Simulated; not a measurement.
# AlH4 (doublet): correlated methods under varied settings at distance Al1–H4 along a hydrogen transfer = 1.475 Å

What do other methods and options give for AlH4 (doublet) at this geometry, and how long do they take?

Computed with an electronic-structure code, Gaussian basis. Level: the settings change from run to run.

7 further runs of the same task are left out: 6 that didn't finish, 1 set aside as unsound or not needed.

## Step 1: The system

The geometry derives from fragments relaxed apart (PBE0/def2-TZVP) and kept rigid, so it is no stationary point. A hydrogen atom is moved between rigid fragments.

5 atoms, charge 0, spin multiplicity 2.

Atoms are counted from 1 here; the program's logs count them from 0.

Bond lengths: Al1–H2 1.586 Å, Al1–H3 1.586 Å, Al1–H4 1.475 Å. Angles: H2–Al1–H3 120.0°, H2–Al1–H4 120.0°, H3–Al1–H4 120.0°.

Geometry (Å):

```
Al   -0.0938    0.0000    0.0000
H    -0.8867    1.3734    0.0000
H    -0.8867   -1.3734    0.0000
H     1.3812    0.0000    0.0000
H     2.9032    0.0000    0.0000
```

## Step 2: CCSD(T) on UHF/6-31++G**

The input, in.yaml:

```yaml
crystal:
  periodic: [false, false, false]
  atoms:
    - {symbol: Al, position_ang: [-0.093801, 0.000000, 0.000000]}
    - {symbol: H, position_ang: [-0.886724, 1.373384, 0.000000]}
    - {symbol: H, position_ang: [-0.886724, -1.373384, 0.000000]}
    - {symbol: H, position_ang: [1.381199, 0.000000, 0.000000]}
    - {symbol: H, position_ang: [2.903199, 0.000000, 0.000000]}
basis:
  gaussian: {orbitals: "6-31++G**"}
magnetization: {spin_polarized: true, initial_magnetization: 1}
hamiltonian: {pseudopotentials: {relativity: none}}
correlation: {method: ccsd_t, electrons: valence, diis_vectors: 12}
accuracy: high
```

On the command line:

```sh
> dft run in.yaml --threads 1 --pin off --events-out ev --progress --plain --max-ram 2393MiB
```

The program printed:

```text
Functional definition: HF
  name "HF"
  cite "Fock, Z. Phys. 61, 126 (1930) doi:10.1007/BF01340294"
  parent pbe
  exchange = exact_x
  correlation = 0
887 factors; integrals over basis functions are off by at most 3.7e-9 eV
mean field evaluation 1: about -6641.1488 eV, gradient 7.9e0 eV
mean field evaluation 2: about -6641.1699 eV, gradient 7.9e0 eV
mean field evaluation 4: about -6642.3546 eV, gradient 1.1e0 eV
mean field evaluation 8: about -6642.3877 eV, gradient 3.5e-4 eV
mean field evaluation 16: about -6642.3236 eV, gradient 1.1e0 eV
mean field -6642.38774002 eV, -244.1032470735 hartree, gradient 5.6e-8 eV, S^2 0.754679; 0 other end points of the search recorded, 0 dependent functions left out
5 core orbitals not correlated: weight in the atoms' cores, before any rotation towards them, 1.000 or more for the frozen orbitals, at most 0.000 for the correlated occupied ones
reference -6642.38774002 eV, -244.1032470735 hartree; 4, 3 occupied and 38, 39 virtual orbitals, 887 factors
second order -2.03518051 eV of doubles, -0.00000000 eV of singles
cycle   1  -2.43988709 eV  change   -4.0e-1 eV  update   4.7e-2
cycle   2  -2.60247202 eV  change   -1.6e-1 eV  update   1.8e-2
cycle   3  -2.60856856 eV  change   -6.1e-3 eV  update   5.7e-3
cycle   4  -2.60950800 eV  change   -9.4e-4 eV  update   2.2e-3
cycle   5  -2.60980077 eV  change   -2.9e-4 eV  update   1.0e-3
cycle   6  -2.60995935 eV  change   -1.6e-4 eV  update   3.4e-4
cycle   7  -2.61008060 eV  change   -1.2e-4 eV  update   1.1e-4
cycle   8  -2.61009017 eV  change   -9.6e-6 eV  update   5.0e-5
cycle   9  -2.61007053 eV  change    2.0e-5 eV  update   2.4e-5
cycle  10  -2.61007513 eV  change   -4.6e-6 eV  update   8.1e-6
cycle  11  -2.61007705 eV  change   -1.9e-6 eV  update   2.5e-6
cycle  12  -2.61007641 eV  change    6.4e-7 eV  update   8.3e-7
cycle  13  -2.61007637 eV  change    3.9e-8 eV  update   3.6e-7
cycle  14  -2.61007646 eV  change   -9.2e-8 eV  update   1.4e-7
cycle  15  -2.61007647 eV  change   -5.8e-9 eV  update   6.1e-8
cycle  16  -2.61007646 eV  change    8.6e-9 eV  update   2.8e-8
cycle  17  -2.61007645 eV  change    9.2e-9 eV  update   1.7e-8
cycle  18  -2.61007633 eV  change    1.2e-7 eV  update   4.8e-8
cycle  19  -2.61007630 eV  change    3.6e-8 eV  update   1.4e-8
cycle  20  -2.61007629 eV  change    5.6e-9 eV  update   3.9e-9
cycle  21  -2.61007629 eV  change  -2.3e-10 eV  update   1.5e-9
cycle  22  -2.61007629 eV  change  -3.9e-10 eV  update  5.5e-10
perturbative correction -0.03207175 eV, -0.0011786149 hartree
Total energy: -6645.02988805 eV, -244.2003442230 hartree
```

It took 1.7 s on 1 thread of Arm Neoverse V2, shared host.

From the report: ⟨S²⟩ of the determinant 0.755 (pure doublet: 0.75); correlation -2.6421 eV; T1 0.011; largest double amplitude 0.03.

## Step 3: NEVPT4(SD)(9,6)/6-31G

The input, in.yaml:

```yaml
crystal:
  periodic: [false, false, false]
  atoms:
    - {symbol: Al, position_ang: [-0.093801, 0.000000, 0.000000]}
    - {symbol: H, position_ang: [-0.886724, 1.373384, 0.000000]}
    - {symbol: H, position_ang: [-0.886724, -1.373384, 0.000000]}
    - {symbol: H, position_ang: [1.381199, 0.000000, 0.000000]}
    - {symbol: H, position_ang: [2.903199, 0.000000, 0.000000]}
basis:
  gaussian: {orbitals: 6-31G}
magnetization: {spin_polarized: false, initial_magnetization: 1}
correlation: {method: fic_nevpt4_sd, electrons: all, active_space: {window: {electrons: 9, orbitals: 6}}}
scf: {lower_state_search: light}
```

Same command.

The program printed:

```text
Functional definition: HF
  name "HF"
  cite "Fock, Z. Phys. 61, 126 (1930) doi:10.1007/BF01340294"
  parent pbe
  exchange = exact_x
  correlation = 0
266 factors; integrals over basis functions are off by at most 2.8e-4 eV
mean field evaluation 1: about -6640.4208 eV, gradient 7.7e0 eV
mean field evaluation 2: about -6640.4242 eV, gradient 7.7e0 eV
mean field evaluation 4: about -6641.4407 eV, gradient 7.3e-1 eV
mean field evaluation 8: about -6641.4479 eV, gradient 3.0e-4 eV
mean field -6641.44787610 eV, -244.0687077118 hartree, gradient 7.7e-7 eV, S^2 0.750000; 0 other end points of the search recorded, 0 dependent functions left out
reference -6641.44787610 eV, -244.0687077118 hartree; 9, 8 occupied and 12, 13 virtual orbitals, 266 factors
state -6641.85569725 eV, -244.0836948625 hartree
state -6641.85569725 eV, -244.0836948625 hartree; corrected -6643.08300821 eV, -244.1287977083 hartree
state -6641.82814219 eV, -244.0826822328 hartree
state -6641.82814219 eV, -244.0826822328 hartree; corrected -6643.06878629 eV, -244.1282750623 hartree
state -6641.85569725 eV, -244.0836948625 hartree; corrected -6643.08300821 eV, -244.1287977083 hartree
WARN: 1 active orbitals are nearly empty or full. The corrections depend on them more than the energy does, and are more stable in an active space without them
Total energy: -6643.08300821 eV, -244.1287977083 hartree
```

It took 0.76 s on 1 thread of Arm Neoverse V2, shared host.

From the report: 90 determinants; active occupations 2.00, 2.00, 2.00, 1.98, 1.00, 0.02. The report marks this result as in doubt.

## Step 4: NEVPT2(3,6)/def2-SVP

Edit in.yaml of step 3 so:

```diff
@@ -9,5 +9,7 @@
 basis:
-  gaussian: {orbitals: 6-31G}
+  gaussian: {orbitals: def2-SVP}
 magnetization: {spin_polarized: false, initial_magnetization: 1}
-correlation: {method: fic_nevpt4_sd, electrons: all, active_space: {window: {electrons: 9, orbitals: 6}}}
-scf: {lower_state_search: light}
+hamiltonian: {pseudopotentials: {relativity: none}}
+correlation: {method: sc_nevpt2, electrons: valence, active_space: {window: {electrons: 3, orbitals: 6}, states: [{multiplicity: 2, weights: [1, 0.5, 1, 1]}, {multiplicity: 4, weights: [1]}], root: 1}}
+accuracy: high
+output: {forces: true}
```

Same command.

The program printed:

```text
Functional definition: HF
  name "HF"
  cite "Fock, Z. Phys. 61, 126 (1930) doi:10.1007/BF01340294"
  parent pbe
  exchange = exact_x
  correlation = 0
722 factors; integrals over basis functions are off by at most 8.6e-9 eV
mean field evaluation 1: about -6639.4192 eV, gradient 9.4e0 eV
mean field evaluation 2: about -6639.4357 eV, gradient 9.5e0 eV
mean field evaluation 4: about -6640.5995 eV, gradient 8.7e-1 eV
mean field evaluation 8: about -6640.6113 eV, gradient 2.3e-1 eV
mean field -6640.61169588 eV, -244.0379786553 hartree, gradient 1.9e-8 eV, S^2 0.750000; 0 other end points of the search recorded, 0 dependent functions left out
reference -6640.61169588 eV, -244.0379786553 hartree; 9, 8 occupied and 29, 30 virtual orbitals, 722 factors
state -6640.97195116 eV, -244.0512177928 hartree
state -6635.53850290 eV, -243.8515422520 hartree
state -6634.82144928 eV, -243.8251910175 hartree
state -6633.63541757 eV, -243.7816051563 hartree
state -6640.97195116 eV, -244.0512177928 hartree; corrected -6642.88460566 eV, -244.1215065492 hartree
state -6635.53850290 eV, -243.8515422520 hartree; corrected -6637.77406146 eV, -243.9336975139 hartree
state -6634.82144928 eV, -243.8251910175 hartree; corrected -6636.97194062 eV, -243.9042201167 hartree
state -6633.63541757 eV, -243.7816051563 hartree; corrected -6636.37247648 eV, -243.8821902159 hartree
state -6635.30918482 eV, -243.8431149681 hartree
state -6635.30918482 eV, -243.8431149681 hartree; corrected -6637.33307794 eV, -243.9174916684 hartree
the calculation of the forces begins
WARN: the results are in doubt because the forces break the atoms' symmetry
Total energy: -6637.77406146 eV, -243.9336975139 hartree
Atom 0 at    -0.093801     0.000000     0.000000 Å, force    -2.475699    -3.315654     0.000000 eV/Å
Atom 1 at    -0.886724     1.373384     0.000000 Å, force    -0.117435     1.768405    -0.000000 eV/Å
Atom 2 at    -0.886724    -1.373384     0.000000 Å, force    -0.057322     0.343171    -0.000000 eV/Å
Atom 3 at     1.381199     0.000000     0.000000 Å, force     4.796728     1.325140    -0.000000 eV/Å
Atom 4 at     2.903199     0.000000     0.000000 Å, force    -2.146272    -0.121062     0.000000 eV/Å
Dipole moment:     0.306215     0.484152    -0.000000 e Å
In doubt: the forces break the atoms' symmetry
```

It took 3.7 s on 1 thread of Arm Neoverse V2, shared host.

From the report: 44 determinants; active occupations (of the averaged states) 1.39, 0.80, 0.78, 0.03, 0.00, 0.00. Mind the lines of doubt at the end of the log.

## Step 5: CCSD/aug-cc-pVDZ

The input, in.yaml:

```yaml
crystal:
  periodic: [false, false, false]
  atoms:
    - {symbol: Al, position_ang: [-0.093801, 0.000000, 0.000000]}
    - {symbol: H, position_ang: [-0.886724, 1.373384, 0.000000]}
    - {symbol: H, position_ang: [-0.886724, -1.373384, 0.000000]}
    - {symbol: H, position_ang: [1.381199, 0.000000, 0.000000]}
    - {symbol: H, position_ang: [2.903199, 0.000000, 0.000000]}
basis:
  gaussian: {orbitals: aug-cc-pVDZ}
magnetization: {spin_polarized: false, initial_magnetization: 1}
hamiltonian: {xc: {name: r2SCAN}}
correlation: {method: ccsd, electrons: outside_noble_gas}
output: {forces: true}
```

The command is unchanged.

The program printed:

```text
Functional definition: r2SCAN
  name "r2SCAN"
  cite "Furness, Kaplan, Ning, Perdew & Sun, J. Phys. Chem. Lett. 11, 8208 (2020) doi:10.1021/acs.jpclett.0c02405"
  cite "Furness, Kaplan, Ning, Perdew & Sun, J. Phys. Chem. Lett. 11, 9248 (2020) doi:10.1021/acs.jpclett.0c03077"
  parent r2scan
  parameter k0 = 0.174
  parameter k1 = 0.065
  parameter a1 = 4.9479
  exchange = r2scan_x(k0 = k0, k1 = k1, a1 = a1)
  correlation = r2scan_c
607 factors; integrals over basis functions are off by at most 1.5e-3 eV
mean field evaluation 1: about -6656.5370 eV, gradient 1.3e1 eV
mean field evaluation 2: about -6656.5339 eV, gradient 1.3e1 eV
mean field evaluation 4: about -6657.2917 eV, gradient 9.1e-1 eV
mean field evaluation 8: about -6657.3004 eV, gradient 7.0e-3 eV
mean field evaluation 16: about -6657.3004 eV, gradient 9.1e-6 eV
mean field -6657.30036434 eV, -244.6512759091 hartree, gradient 9.1e-6 eV, S^2 0.750000; 0 other end points of the search recorded, 0 dependent functions left out
5 core orbitals not correlated: weight in the atoms' cores, before any rotation towards them, 1.000 or more for the frozen orbitals, at most 0.000 for the correlated occupied ones
reference -6642.44372440 eV, -244.1053044618 hartree; 4, 3 occupied and 54, 55 virtual orbitals, 607 factors
second order -2.43417989 eV of doubles, -0.16339865 eV of singles
cycle   1  -3.09655073 eV  change   -5.0e-1 eV  update   5.1e-2
cycle   2  -3.27583370 eV  change   -1.8e-1 eV  update   1.6e-2
cycle   3  -3.27977240 eV  change   -3.9e-3 eV  update   2.8e-3
cycle   4  -3.28034902 eV  change   -5.8e-4 eV  update   1.2e-3
cycle   5  -3.28036194 eV  change   -1.3e-5 eV  update   4.9e-4
cycle   6  -3.28031002 eV  change    5.2e-5 eV  update   2.0e-4
cycle   7  -3.28035896 eV  change   -4.9e-5 eV  update   8.8e-5
cycle   8  -3.28037995 eV  change   -2.1e-5 eV  update   3.2e-5
cycle   9  -3.28037160 eV  change    8.3e-6 eV  update   9.7e-6
cycle  10  -3.28037155 eV  change    5.7e-8 eV  update   4.4e-6
cycle  11  -3.28037161 eV  change   -6.2e-8 eV  update   2.2e-6
the calculation of the forces begins
Total energy: -6645.72409601 eV, -244.2258558949 hartree
Atom 0 at    -0.093801     0.000000     0.000000 Å, force    -2.213560    -0.000000    -0.000000 eV/Å
Atom 1 at    -0.886724     1.373384     0.000000 Å, force    -0.054272     0.085925     0.000000 eV/Å
Atom 2 at    -0.886724    -1.373384     0.000000 Å, force    -0.054272    -0.085925     0.000000 eV/Å
Atom 3 at     1.381199     0.000000     0.000000 Å, force     1.919055    -0.000000     0.000000 eV/Å
Atom 4 at     2.903199     0.000000     0.000000 Å, force     0.403049    -0.000000    -0.000000 eV/Å
Dipole moment:    -0.071540    -0.000000     0.000000 e Å
```

Wall time 12 s (1 thread of Arm Neoverse V2, shared host); peak memory 0.26 GiB.

From the report: correlation -3.2804 eV; T1 0.023; largest double amplitude 0.02. The orbitals are Kohn-Sham ones, so correlation energy and T1 don't compare with those on Hartree-Fock orbitals.

## Step 6: All runs side by side

 † marks a result that the program doubts.

```csv
level,correlated,functions,energy (eV),time
CCSD(T) on UHF/6-31++G**,valence,47,-6645.0299,1.7 s
"NEVPT4(SD)(9,6)/6-31G †",all,21,-6643.0830,0.76 s
"NEVPT2(3,6)/def2-SVP (excited root 1 of an average) †",valence,38,-6637.7741,3.7 s
CCSD/aug-cc-pVDZ (on r2SCAN orbitals),outside noble gas,63,-6645.7241,12 s
```

## Step 7: Results

```
quantity                                        value
    runs                                            4
quickest              NEVPT4(SD)(9,6)/6-31G †, 0.76 s
 slowest  CCSD/aug-cc-pVDZ (on r2SCAN orbitals), 12 s
```

**Reading.** Total energies in different bases, with other cores or another treatment of relativity can't be set against each other. CCSD/aug-cc-pVDZ (on r2SCAN orbitals) took 15 times as long as NEVPT4(SD)(9,6)/6-31G †; the jobs differ in more than the method.
